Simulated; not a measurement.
# Al2H2 (triplet): wB97M-V, B2PLYP, RPA-PBE over a scan of the scale of all distances, 6-31G, part 2 of 3

Gaussian basis; 6-31G, all electrons in the functionals, frozen cores in the correlation of double hybrids and RPA. The steps go on from the part before.

### 8 wB97M-V, 1.987

in.yaml

```yaml
crystal:
  periodic: [false, false, false]
  atoms:
    - {symbol: Al, position_ang: [0.000000, 0.000000, 2.285062]}
    - {symbol: Al, position_ang: [0.000000, 0.000000, -2.285062]}
    - {symbol: H, position_ang: [0.000000, 0.000000, 5.413679]}
    - {symbol: H, position_ang: [0.000000, 0.000000, -5.413679]}
basis:
  gaussian: {orbitals: 6-31G}
magnetization: {spin_polarized: true, initial_magnetization: 2}
hamiltonian: {xc: {name: wB97M-V}}
output: {orbitals: {seedname: orbitals}}
```

Run with:

```console
dft run in.yaml --threads 1 --pin off --events-out ev --progress --plain --max-ram 2393MiB
```

Log:

```text
Functional definition: wB97M-V
  name "wB97M-V"
  cite "Mardirossian & Head-Gordon, J. Chem. Phys. 144, 214110 (2016) doi:10.1063/1.4952647"
  cite "Becke, J. Chem. Phys. 107, 8554 (1997) doi:10.1063/1.475007"
  cite "Vydrov & Van Voorhis, J. Chem. Phys. 133, 244103 (2010) doi:10.1063/1.3521275"
  # Of w^i u^j: cxij and so on, Table III.
  parameter omega = 0.3/bohr
  parameter cx = 0.15
  parameter cx01 = 1.007
  parameter cx10 = 0.259
  parameter css00 = 0.443
  parameter css04 = -1.437
  parameter css10 = -4.535
  parameter css20 = -3.390
  parameter css43 = 4.278
  parameter cos00 = 1.000
  parameter cos10 = 1.358
  parameter cos20 = 2.924
  parameter cos21 = -8.812
  parameter cos60 = -1.390
  parameter cos61 = 9.142
  parameter b = 6.0
  parameter c = 0.01
  gx(w, u) = 1 - cx + cx01*u + cx10*w
  gss(w, u) = css00 + css04*u^4 + css10*w + css20*w^2 + css43*w^4*u^3
  gos(w, u) = cos00 + cos10*w + (cos20 + cos21*u)*w^2 + (cos60 + cos61*u)*w^6
  exchange = spin_sum(e_x_unif_sr(omega)*gx(b97_w, b97_u_x)) + cx*exact_x_sr(omega) + exact_x_lr(omega)
  correlation = spin_sum(e_c_pw_mod_same_spin*gss(b97_w, b97_u_same))
      + integral(e_c_pw_mod_opposite_spin*gos(b97_w_opposite, b97_u_opposite)) + vv10(b, c)
340 factors; integrals over basis functions are off by at most 3.0e-4 eV
164 factors; integrals over basis functions are off by at most 1.6e-5 eV
mean field evaluation 1: about -13213.3619 eV, gradient 6.8e0 eV
mean field evaluation 2: about -13214.7368 eV, gradient 3.8e0 eV
mean field evaluation 4: about -13215.0794 eV, gradient 6.1e-1 eV
mean field evaluation 8: about -13215.1202 eV, gradient 1.1e-1 eV
mean field evaluation 16: about -13215.1209 eV, gradient 1.8e-4 eV
mean field evaluation 32: about -13215.7136 eV, gradient 4.1e-1 eV
mean field evaluation 64: about -13215.4914 eV, gradient 8.0e-2 eV
mean field evaluation 96: about -13214.1811 eV, gradient 5.3e0 eV
mean field evaluation 128: about -13215.7250 eV, gradient 2.7e-6 eV
mean field -13215.72495401 eV, -485.6689341198 hartree, gradient 2.7e-6 eV, S^2 2.400934; 9 other end points of the search recorded, 0 dependent functions left out
reference -13215.72500428 eV, -485.6689359671 hartree; 15, 13 occupied and 15, 17 virtual orbitals, 340 factors
Total energy: -13215.72500428 eV, -485.6689359671 hartree
```

Wall time 52 s (1 thread of Arm Neoverse V1, shared host).

From the report: ⟨S²⟩ of the determinant 2.401 (pure triplet: 2.00).

From 1.000: +513.0 kJ/mol.

### 9 B2PLYP, 0.882

in.yaml

```yaml
crystal:
  periodic: [false, false, false]
  atoms:
    - {symbol: Al, position_ang: [0.000000, 0.000000, 1.014305]}
    - {symbol: Al, position_ang: [0.000000, 0.000000, -1.014305]}
    - {symbol: H, position_ang: [0.000000, 0.000000, 2.403052]}
    - {symbol: H, position_ang: [0.000000, 0.000000, -2.403052]}
basis:
  gaussian: {orbitals: 6-31G}
magnetization: {spin_polarized: true, initial_magnetization: 2}
hamiltonian: {xc: {name: B2PLYP}}
correlation: {electrons: outside_noble_gas}
```

Same command.

Log, cut to the lines that bear on the results:

```text
Functional definition: B2PLYP
  name "B2PLYP"
  cite "Grimme, J. Chem. Phys. 124, 034108 (2006) doi:10.1063/1.2148954"
  cite "Becke, Phys. Rev. A 38, 3098 (1988) doi:10.1103/PhysRevA.38.3098"
  cite "Lee, Yang & Parr, Phys. Rev. B 37, 785 (1988) doi:10.1103/PhysRevB.37.785"
[...]
340 factors; integrals over basis functions are off by at most 1.1e-4 eV
[...]
mean field -13213.00282330 eV, -485.5688976612 hartree, gradient 1.3e-6 eV, S^2 2.006325; 0 other end points of the search recorded, 0 dependent functions left out
10 core orbitals not correlated: weight in the atoms' cores, before any rotation towards them, 1.000 or more for the frozen orbitals, at most 0.000 for the correlated occupied ones
reference -13213.00296433 eV, -485.5689028441 hartree; 5, 3 occupied and 15, 17 virtual orbitals, 340 factors
second order -1.81764212 eV of doubles, -0.00000000 eV of singles
Total energy: -13213.49372770 eV, -485.5869380654 hartree
```

Run time: 1.4 s. Hardware: 1 thread of Arm Neoverse V1, shared host.

From the report: ⟨S²⟩ of the determinant 2.006 (pure triplet: 2.00).

### 10 B2PLYP, 1.000

in.yaml

```yaml
crystal:
  periodic: [false, false, false]
  atoms:
    - {symbol: Al, position_ang: [0.000000, 0.000000, 1.150006]}
    - {symbol: Al, position_ang: [0.000000, 0.000000, -1.150006]}
    - {symbol: H, position_ang: [0.000000, 0.000000, 2.724549]}
    - {symbol: H, position_ang: [0.000000, 0.000000, -2.724549]}
basis:
  gaussian: {orbitals: 6-31G}
magnetization: {spin_polarized: true, initial_magnetization: 2}
hamiltonian: {xc: {name: B2PLYP}}
correlation: {electrons: outside_noble_gas}
```

Same command.

Log, cut to the lines that bear on the results:

```text
Functional definition: B2PLYP
  name "B2PLYP"
  cite "Grimme, J. Chem. Phys. 124, 034108 (2006) doi:10.1063/1.2148954"
  cite "Becke, Phys. Rev. A 38, 3098 (1988) doi:10.1103/PhysRevA.38.3098"
  cite "Lee, Yang & Parr, Phys. Rev. B 37, 785 (1988) doi:10.1103/PhysRevB.37.785"
[...]
340 factors; integrals over basis functions are off by at most 1.3e-4 eV
[...]
mean field -13214.43951112 eV, -485.6216949649 hartree, gradient 4.9e-6 eV, S^2 2.009879; 2 other end points of the search recorded, 0 dependent functions left out
10 core orbitals not correlated: weight in the atoms' cores, before any rotation towards them, 1.000 or more for the frozen orbitals, at most 0.000 for the correlated occupied ones
reference -13214.43965860 eV, -485.6217003846 hartree; 5, 3 occupied and 15, 17 virtual orbitals, 340 factors
second order -2.09107715 eV of doubles, -0.00000000 eV of singles
Total energy: -13215.00424943 eV, -485.6424487149 hartree
```

It took 1.2 s on 1 thread of Arm Neoverse V1, shared host.

From the report: ⟨S²⟩ of the determinant 2.010 (pure triplet: 2.00).

### 11 B2PLYP, 1.138

in.yaml

```yaml
crystal:
  periodic: [false, false, false]
  atoms:
    - {symbol: Al, position_ang: [0.000000, 0.000000, 1.308707]}
    - {symbol: Al, position_ang: [0.000000, 0.000000, -1.308707]}
    - {symbol: H, position_ang: [0.000000, 0.000000, 3.100537]}
    - {symbol: H, position_ang: [0.000000, 0.000000, -3.100537]}
basis:
  gaussian: {orbitals: 6-31G}
magnetization: {spin_polarized: true, initial_magnetization: 2}
hamiltonian: {xc: {name: B2PLYP}}
correlation: {electrons: outside_noble_gas}
```

Same command.

Log, cut to the lines that bear on the results:

```text
Functional definition: B2PLYP
  name "B2PLYP"
  cite "Grimme, J. Chem. Phys. 124, 034108 (2006) doi:10.1063/1.2148954"
  cite "Becke, Phys. Rev. A 38, 3098 (1988) doi:10.1103/PhysRevA.38.3098"
  cite "Lee, Yang & Parr, Phys. Rev. B 37, 785 (1988) doi:10.1103/PhysRevB.37.785"
[...]
340 factors; integrals over basis functions are off by at most 1.4e-4 eV
[...]
mean field -13213.55430965 eV, -485.5891644109 hartree, gradient 4.0e-6 eV, S^2 2.020826; 5 other end points of the search recorded, 0 dependent functions left out
10 core orbitals not correlated: weight in the atoms' cores, before any rotation towards them, 1.000 or more for the frozen orbitals, at most 0.000 for the correlated occupied ones
reference -13213.55446227 eV, -485.5891700194 hartree; 5, 3 occupied and 15, 17 virtual orbitals, 340 factors
second order -2.58333109 eV of doubles, -0.00000000 eV of singles
Total energy: -13214.25196166 eV, -485.6148026494 hartree
```

Wall time 2.9 s (1 thread of Arm Neoverse V1, shared host).

From the report: ⟨S²⟩ of the determinant 2.021 (pure triplet: 2.00).

From 1.000: +72.6 kJ/mol.

### 12 B2PLYP, 1.305

in.yaml

```yaml
crystal:
  periodic: [false, false, false]
  atoms:
    - {symbol: Al, position_ang: [0.000000, 0.000000, 1.500758]}
    - {symbol: Al, position_ang: [0.000000, 0.000000, -1.500758]}
    - {symbol: H, position_ang: [0.000000, 0.000000, 3.555536]}
    - {symbol: H, position_ang: [0.000000, 0.000000, -3.555536]}
basis:
  gaussian: {orbitals: 6-31G}
magnetization: {spin_polarized: true, initial_magnetization: 2}
hamiltonian: {xc: {name: B2PLYP}}
correlation: {electrons: outside_noble_gas}
```

Launched as before.

Log, cut to the lines that bear on the results:

```text
Functional definition: B2PLYP
  name "B2PLYP"
  cite "Grimme, J. Chem. Phys. 124, 034108 (2006) doi:10.1063/1.2148954"
  cite "Becke, Phys. Rev. A 38, 3098 (1988) doi:10.1103/PhysRevA.38.3098"
  cite "Lee, Yang & Parr, Phys. Rev. B 37, 785 (1988) doi:10.1103/PhysRevB.37.785"
[...]
340 factors; integrals over basis functions are off by at most 1.2e-4 eV
[...]
mean field -13212.56703379 eV, -485.5528826922 hartree, gradient 2.9e-6 eV, S^2 2.069382; 2 other end points of the search recorded, 0 dependent functions left out
10 core orbitals not correlated: weight in the atoms' cores, before any rotation towards them, 1.000 or more for the frozen orbitals, at most 0.000 for the correlated occupied ones
reference -13212.56719099 eV, -485.5528884691 hartree; 5, 3 occupied and 15, 17 virtual orbitals, 340 factors
second order -2.35395383 eV of doubles, -0.00000000 eV of singles
Total energy: -13213.20275852 eV, -485.5762451452 hartree
```

It took 1.6 s on 1 thread of Arm Neoverse V1, shared host.

From the report: ⟨S²⟩ of the determinant 2.069 (pure triplet: 2.00).

From 1.000: +173.8 kJ/mol.

### 13 B2PLYP, 1.517

in.yaml

```yaml
crystal:
  periodic: [false, false, false]
  atoms:
    - {symbol: Al, position_ang: [0.000000, 0.000000, 1.744559]}
    - {symbol: Al, position_ang: [0.000000, 0.000000, -1.744559]}
    - {symbol: H, position_ang: [0.000000, 0.000000, 4.133141]}
    - {symbol: H, position_ang: [0.000000, 0.000000, -4.133141]}
basis:
  gaussian: {orbitals: 6-31G}
magnetization: {spin_polarized: true, initial_magnetization: 2}
hamiltonian: {xc: {name: B2PLYP}}
correlation: {electrons: outside_noble_gas}
```

Same command.

Log, cut to the lines that bear on the results:

```text
Functional definition: B2PLYP
  name "B2PLYP"
  cite "Grimme, J. Chem. Phys. 124, 034108 (2006) doi:10.1063/1.2148954"
  cite "Becke, Phys. Rev. A 38, 3098 (1988) doi:10.1103/PhysRevA.38.3098"
  cite "Lee, Yang & Parr, Phys. Rev. B 37, 785 (1988) doi:10.1103/PhysRevB.37.785"
[...]
340 factors; integrals over basis functions are off by at most 1.3e-4 eV
[...]
mean field -13211.18513094 eV, -485.5020986990 hartree, gradient 3.0e-6 eV, S^2 2.177011; 6 other end points of the search recorded, 0 dependent functions left out
10 core orbitals not correlated: weight in the atoms' cores, before any rotation towards them, 1.000 or more for the frozen orbitals, at most 0.000 for the correlated occupied ones
reference -13211.18529294 eV, -485.5021046526 hartree; 5, 3 occupied and 15, 17 virtual orbitals, 340 factors
second order -2.22132461 eV of doubles, -0.00000000 eV of singles
Total energy: -13211.78505059 eV, -485.5241453395 hartree
```

Run time: 3.1 s. Hardware: 1 thread of Arm Neoverse V1, shared host.

From the report: ⟨S²⟩ of the determinant 2.177 (pure triplet: 2.00).

From 1.000: +310.6 kJ/mol.

### 14 B2PLYP, 1.775

in.yaml

```yaml
crystal:
  periodic: [false, false, false]
  atoms:
    - {symbol: Al, position_ang: [0.000000, 0.000000, 2.041261]}
    - {symbol: Al, position_ang: [0.000000, 0.000000, -2.041261]}
    - {symbol: H, position_ang: [0.000000, 0.000000, 4.836074]}
    - {symbol: H, position_ang: [0.000000, 0.000000, -4.836074]}
basis:
  gaussian: {orbitals: 6-31G}
magnetization: {spin_polarized: true, initial_magnetization: 2}
hamiltonian: {xc: {name: B2PLYP}}
correlation: {electrons: outside_noble_gas}
```

The command is unchanged.

Log, cut to the lines that bear on the results:

```text
Functional definition: B2PLYP
  name "B2PLYP"
  cite "Grimme, J. Chem. Phys. 124, 034108 (2006) doi:10.1063/1.2148954"
  cite "Becke, Phys. Rev. A 38, 3098 (1988) doi:10.1103/PhysRevA.38.3098"
  cite "Lee, Yang & Parr, Phys. Rev. B 37, 785 (1988) doi:10.1103/PhysRevB.37.785"
[...]
340 factors; integrals over basis functions are off by at most 2.2e-4 eV
[...]
mean field -13210.12575303 eV, -485.4631672791 hartree, gradient 9.2e-6 eV, S^2 2.401556; 11 other end points of the search recorded, 0 dependent functions left out
10 core orbitals not correlated: weight in the atoms' cores, before any rotation towards them, 1.000 or more for the frozen orbitals, at most 0.000 for the correlated occupied ones
reference -13210.12592085 eV, -485.4631734462 hartree; 5, 3 occupied and 15, 17 virtual orbitals, 340 factors
second order -1.77766006 eV of doubles, -0.00000000 eV of singles
Total energy: -13210.60588906 eV, -485.4808119528 hartree
```

Wall time 5 s (1 thread of Arm Neoverse V1, shared host).

From the report: ⟨S²⟩ of the determinant 2.402 (pure triplet: 2.00).

From 1.000: +424.4 kJ/mol.

### 15 B2PLYP, 1.987

in.yaml

```yaml
crystal:
  periodic: [false, false, false]
  atoms:
    - {symbol: Al, position_ang: [0.000000, 0.000000, 2.285062]}
    - {symbol: Al, position_ang: [0.000000, 0.000000, -2.285062]}
    - {symbol: H, position_ang: [0.000000, 0.000000, 5.413679]}
    - {symbol: H, position_ang: [0.000000, 0.000000, -5.413679]}
basis:
  gaussian: {orbitals: 6-31G}
magnetization: {spin_polarized: true, initial_magnetization: 2}
hamiltonian: {xc: {name: B2PLYP}}
correlation: {electrons: outside_noble_gas}
```

Same command.

Log, cut to the lines that bear on the results:

```text
Functional definition: B2PLYP
  name "B2PLYP"
  cite "Grimme, J. Chem. Phys. 124, 034108 (2006) doi:10.1063/1.2148954"
  cite "Becke, Phys. Rev. A 38, 3098 (1988) doi:10.1103/PhysRevA.38.3098"
  cite "Lee, Yang & Parr, Phys. Rev. B 37, 785 (1988) doi:10.1103/PhysRevB.37.785"
[...]
340 factors; integrals over basis functions are off by at most 3.0e-4 eV
[...]
mean field -13209.66655582 eV, -485.4462920929 hartree, gradient 2.9e-6 eV, S^2 2.635814; 17 other end points of the search recorded, 0 dependent functions left out
10 core orbitals not correlated: weight in the atoms' cores, before any rotation towards them, 1.000 or more for the frozen orbitals, at most 0.000 for the correlated occupied ones
reference -13209.66673183 eV, -485.4462985610 hartree; 5, 3 occupied and 15, 17 virtual orbitals, 340 factors
second order -1.52277924 eV of doubles, -0.00000000 eV of singles
Total energy: -13210.07788222 eV, -485.4614080594 hartree
```

Wall time 10 s (1 thread of Arm Neoverse V1, shared host).

From the report: ⟨S²⟩ of the determinant 2.636 (pure triplet: 2.00). The determinant is far from a pure spin state, so its energy mixes those of several spin states (harmless only where they are near-degenerate, as at dissociation).

From 1.000: +475.3 kJ/mol.

### 16 B2PLYP, 2.437

in.yaml

```yaml
crystal:
  periodic: [false, false, false]
  atoms:
    - {symbol: Al, position_ang: [0.000000, 0.000000, 2.802565]}
    - {symbol: Al, position_ang: [0.000000, 0.000000, -2.802565]}
    - {symbol: H, position_ang: [0.000000, 0.000000, 6.639726]}
    - {symbol: H, position_ang: [0.000000, 0.000000, -6.639726]}
basis:
  gaussian: {orbitals: 6-31G}
magnetization: {spin_polarized: true, initial_magnetization: 2}
hamiltonian: {xc: {name: B2PLYP}}
correlation: {electrons: outside_noble_gas}
```

The command is unchanged.

Log, cut to the lines that bear on the results:

```text
Functional definition: B2PLYP
  name "B2PLYP"
  cite "Grimme, J. Chem. Phys. 124, 034108 (2006) doi:10.1063/1.2148954"
  cite "Becke, Phys. Rev. A 38, 3098 (1988) doi:10.1103/PhysRevA.38.3098"
  cite "Lee, Yang & Parr, Phys. Rev. B 37, 785 (1988) doi:10.1103/PhysRevB.37.785"
[...]
342 factors; integrals over basis functions are off by at most 1.9e-4 eV
[...]
mean field -13209.25489598 eV, -485.4311638726 hartree, gradient 9.8e-8 eV, S^2 2.893578; 19 other end points of the search recorded, 0 dependent functions left out
10 core orbitals not correlated: weight in the atoms' cores, before any rotation towards them, 1.000 or more for the frozen orbitals, at most 0.000 for the correlated occupied ones
reference -13209.25509462 eV, -485.4311711724 hartree; 5, 3 occupied and 15, 17 virtual orbitals, 342 factors
second order -1.31202867 eV of doubles, -0.00000000 eV of singles
Total energy: -13209.60934236 eV, -485.4441895368 hartree
```

Wall time 18 s (1 thread of Arm Neoverse V1, shared host).

From the report: ⟨S²⟩ of the determinant 2.894 (pure triplet: 2.00). The determinant is far from a pure spin state, so its energy mixes those of several spin states (harmless only where they are near-degenerate, as at dissociation).

From 1.000: +520.5 kJ/mol.

### 17 RPA-PBE, 0.882

in.yaml

```yaml
crystal:
  periodic: [false, false, false]
  atoms:
    - {symbol: Al, position_ang: [0.000000, 0.000000, 1.014305]}
    - {symbol: Al, position_ang: [0.000000, 0.000000, -1.014305]}
    - {symbol: H, position_ang: [0.000000, 0.000000, 2.403052]}
    - {symbol: H, position_ang: [0.000000, 0.000000, -2.403052]}
basis:
  gaussian: {orbitals: 6-31G}
magnetization: {spin_polarized: true, initial_magnetization: 2}
hamiltonian: {xc: {name: PBE}}
correlation: {method: rpa, electrons: outside_noble_gas}
```

Same command.

Log, cut to the lines that bear on the results:

```text
Functional definition: PBE
  name "PBE"
  cite "Perdew, Burke & Ernzerhof, Phys. Rev. Lett. 77, 3865 (1996) doi:10.1103/PhysRevLett.77.3865"
  parent pbe
[...]
340 factors; integrals over basis functions are off by at most 1.1e-4 eV
[...]
mean field -13213.29012725 eV, -485.5794558868 hartree, gradient 2.3e-7 eV, S^2 2.005104; 0 other end points of the search recorded, 0 dependent functions left out
10 core orbitals not correlated: weight in the atoms' cores, before any rotation towards them, 1.000 or more for the frozen orbitals, at most 0.000 for the correlated occupied ones
reference -13191.81427051 eV, -484.7902327083 hartree; 5, 3 occupied and 15, 17 virtual orbitals, 340 factors
Total energy: -13195.38792038 eV, -484.9215619189 hartree
```

Run time: 1.1 s. Hardware: 1 thread of Arm Neoverse V1, shared host.

From the report: ⟨S²⟩ of the determinant 2.005 (pure triplet: 2.00).

[end of part 2 of 3]
